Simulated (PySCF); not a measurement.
# C3H2O (2-cyclopropen-1-one): levels of theory compared

We compute a comparison of 4 runs (MP2/ANO-RCC-MB, MP2/ANO-RCC-VDZ, MP2/ANO-RCC-VDZP, MP2/ANO-RCC-VTZP) of C3H2O (2-cyclopropen-1-one). Input form: a Python script.

The results are computed with PySCF 2.14.0.

**What is known from experiment.**

Millimetre and submillimetre rotational spectroscopy of the gas gives, for the main isotopolog in its ground vibrational state, A₀ = 32040.6859 ± 0.0005 MHz and B₀ = 7825.00076 ± 0.00005 MHz [1]. These constants, like those below, refer to Watson's S reduction, and the uncertainties are one standard deviation [1].

Millimetre spectra of samples with natural isotopic composition give B₀ = 7816.5529 ± 0.0002 MHz with ¹³C at the carbonyl carbon, 7709.4761 ± 0.0001 MHz with ¹³C at one of the CH carbons, and 7344.8771 ± 0.0003 MHz with ¹⁸O [1]. For deuterium-enriched samples, A₀, B₀ and C₀ are 28049.092 ± 0.003, 7510.3156 ± 0.0001 and 5916.1823 ± 0.0001 MHz for the singly deuterated species, and 24535.524 ± 0.001, 7254.9417 ± 0.0001 and 5591.7853 ± 0.0001 MHz for the doubly deuterated one [1].

All these constants are averaged over zero-point vibration. For the main isotopolog, the equilibrium geometry given below implies static A and B values roughly half a per cent above the measured ones, a shift that far exceeds the experimental uncertainties.

A structure fit to the rotational constants of six isotopologs, with vibrational corrections calculated by all-electron MP2, gives semi-empirical equilibrium bond lengths of 120.05 ± 0.12 pm for C=O, 142.87 ± 0.10 pm for C–C, 134.468 ± 0.004 pm for C=C and 107.85 ± 0.02 pm for C–H [1]. The ring angle at the carbonyl carbon is 56.14 ± 0.04°, and the angle between the C–C and C–H bonds at a CH carbon is 153.73 ± 0.03° [1].

This geometry can be compared directly with an optimised structure, but it is not purely experimental, and the standard deviations of the fit may not cover errors in the calculated corrections. The C=O and C–C lengths are the least certain of the four, probably because the carbonyl carbon lies near the centre of mass: ¹³C substitution there lowers B₀ by only 8.448 MHz.

The dipole moment, quoted from earlier work, is 4.39 D and lies along the a axis, which coincides with the CO bond [1].

Sources

[1] "Rotational spectroscopy of isotopic cyclopropenone, $c$-H$_2$C$_3$O, and determination of its equilibrium structure" (2021, arXiv:2102.03570)

The runs below aren't set against these values.

### Step 1. The molecule

The species is C3H2O (6 atoms), meant as a singlet with charge 0. SMILES: `O=c1cc1`. The shape is that of a PBE0-D4/def2-TZVP optimisation.

Bond lengths: O1–C2 1.196 Å, C2–C3 1.424 Å, C2–C4 1.424 Å, C3–C4 1.339 Å, C3–H5 1.083 Å, C4–H6 1.083 Å. Angles: O1–C2–C3 152.0°, O1–C2–C4 152.0°, C3–C2–C4 56.1°, C2–C3–C4 62.0°, C2–C4–C3 62.0°, C2–C3–H5 154.0°, C4–C3–H5 144.1°, C2–C4–H6 154.0°, C3–C4–H6 144.1°.

### Step 2. The energy at MP2/ANO-RCC-MB (sfX2C) (run 1)

The input, calc.py:

```python
# 2-cyclopropen-1-one
from pyscf import gto, scf, mp

system = gto.M(
    atom='''
O       -0.019410      -1.860760       0.851810
C       -0.008060      -0.772930       0.353820
C        0.589100       0.229390      -0.462270
C       -0.581400       0.509900       0.123850
H        1.361720       0.623210      -1.110520
H       -1.341940       1.271190       0.243330
''',
    basis='ano-rcc-mb',
    verbose=3,
    max_memory=1860,
)

mf = scf.RHF(system)
mf = mf.sfx2c1e()
mf.conv_tol = 1e-10
mf.kernel()
if not mf.converged:
    mf = mf.newton().run(mf.mo_coeff, mf.mo_occ)

pt = mp.MP2(mf, frozen=4).run()
energy = pt.e_tot
print(f'total energy: {energy:.8f} hartree')
```

Launch:

```console
$ OMP_NUM_THREADS=1 python calc.py
```

What it wrote:

```text
converged SCF energy = -189.355104195338
E(RMP2) = -189.571298182482  E_corr = -0.216193987143983
E(SCS-RMP2) = -189.573304093117  E_corr = -0.218199897778223
total energy: -189.57129818 hartree
```

Run time: 1.8 s. Hardware: 1 thread of Arm Neoverse V2, shared host; peak memory 0.14 GiB.

### Step 3. A single-point energy at MP2/ANO-RCC-VDZ (sfX2C) (run 2)

The input, job.py:

```python
# 2-cyclopropen-1-one
from pyscf import gto, mp

mol = gto.Mole()
mol.atom = [
    ('O', (-0.019410, -1.860760, 0.851810)),
    ('C', (-0.008060, -0.772930, 0.353820)),
    ('C', (0.589100, 0.229390, -0.462270)),
    ('C', (-0.581400, 0.509900, 0.123850)),
    ('H', (1.361720, 0.623210, -1.110520)),
    ('H', (-1.341940, 1.271190, 0.243330)),
]
mol.charge = 0
mol.max_memory = 1860
mol.spin = 0
mol.verbose = 3
mol.basis = 'ano-rcc-vdz'
mol.build()

myscf = mol.RHF()
myscf = myscf.x2c()
myscf.conv_tol = 1e-10
myscf.kernel()
if not myscf.converged:
    myscf = myscf.newton().run(myscf.mo_coeff, myscf.mo_occ)

pt = mp.MP2(myscf, frozen=4).run()
etot = pt.e_tot
print('E = %.10f Eh' % etot)
```

Launch:

```console
$ OMP_NUM_THREADS=1 python job.py
```

What it wrote:

```text
converged SCF energy = -189.57226193191
E(RMP2) = -189.953337395705  E_corr = -0.381075463794821
E(SCS-RMP2) = -189.943530920087  E_corr = -0.371268988177138
E = -189.9533373957 Eh
```

Wall time 2 s (1 thread of Arm Neoverse V2, shared host); peak memory 0.14 GiB.

Run 3 isn't shown in full; the table further down has it.

### Step 4. A single-point energy at MP2/ANO-RCC-VTZP (sfX2C) (run 4)

The input, job.py:

```python
from pyscf import gto, scf, mp

molecule = gto.M(
    atom='''
O       -0.019410      -1.860760       0.851810
C       -0.008060      -0.772930       0.353820
C        0.589100       0.229390      -0.462270
C       -0.581400       0.509900       0.123850
H        1.361720       0.623210      -1.110520
H       -1.341940       1.271190       0.243330
''',
    charge=0,
    spin=0,
    max_memory=1860,
    basis='ano-rcc-vtzp',
    verbose=3,
)

mf = scf.RHF(molecule)
mf = mf.x2c()
mf.conv_tol = 1e-10
mf.kernel()
if not mf.converged:
    mf = mf.newton().run(mf.mo_coeff, mf.mo_occ)

pt = mp.MP2(mf, frozen=4).run()
e_tot = pt.e_tot
print(f'total energy: {e_tot:.8f} hartree')
```

Launch:

```console
$ OMP_NUM_THREADS=1 python job.py
```

What it wrote:

```text
converged SCF energy = -189.711585910598
E(RMP2) = -190.394421574085  E_corr = -0.682835663487386
E(SCS-RMP2) = -190.379233762085  E_corr = -0.667647851486979
total energy: -190.39442157 hartree
```

It took 32 s on 1 thread of Arm Neoverse V2, shared host; peak memory 0.7 GiB.

### Step 5. Overview of the runs

```csv
run,level,energy (Eh),dipole moment (D) of the reference,HOMO energy (eV),LUMO energy (eV),wall time
1,MP2/ANO-RCC-MB (sfX2C),-189.571298,4.35,-12.08,2.84,1.8 s
2,MP2/ANO-RCC-VDZ (sfX2C),-189.953337,5.14,-11.01,2.36,2 s
3,MP2/ANO-RCC-VDZP (sfX2C),-190.263908,5.03,-10.71,2.15,6.6 s
4,MP2/ANO-RCC-VTZP (sfX2C),-190.394422,4.94,-10.69,1.18,32 s
```

Convergence of the dipole moment (Hartree–Fock density) of singlet C3H2O with the basis set, against the last point:

```csv
basis set,from the last (D),wall time
ANO-RCC-MB,-0.5932,1.8 s
ANO-RCC-VDZ,+0.1996,2 s
ANO-RCC-VDZP,+0.0932,6.6 s
ANO-RCC-VTZP,+0.0000,32 s
```

Convergence of the HOMO energy (Hartree–Fock orbitals) of singlet C3H2O with the basis set, against the last point:

```csv
basis set,from the last (eV),wall time
ANO-RCC-MB,-1.3937,1.8 s
ANO-RCC-VDZ,-0.3248,2 s
ANO-RCC-VDZP,-0.0196,6.6 s
ANO-RCC-VTZP,+0.0000,32 s
```

### Step 6. Summary of results

```
                                          quantity          value
                               run 4: total energy  -190.39442 Eh
       run 4: dipole moment (Hartree–Fock density)         4.94 D
        run 4: HOMO energy (Hartree–Fock orbitals)      -10.69 eV
        run 4: LUMO energy (Hartree–Fock orbitals)        1.18 eV
      run 4: HOMO–LUMO gap (Hartree–Fock orbitals)       11.87 eV
run 4: correlation energy (4 core orbitals frozen)     -682.8 mEh
```

**Reading.** For the dipole moment (Hartree–Fock density) of singlet C3H2O to stay within 0.1 D of the last point, ANO-RCC-VDZP is the first point of the series from which all later ones do (6.6 s against 32 s). For the HOMO energy (Hartree–Fock orbitals) of singlet C3H2O to stay within 0.1 eV of the last point, ANO-RCC-VDZP is the first point of the series from which all later ones do (6.6 s against 32 s). For the HOMO energy (Hartree–Fock orbitals) of singlet C3H2O to stay within 0.02 eV of the last point, ANO-RCC-VDZP is the first point of the series from which all later ones do (6.6 s against 32 s). In run 1 the basis is minimal, so the values are rough. All runs together took 42 s, the longest 32 s.
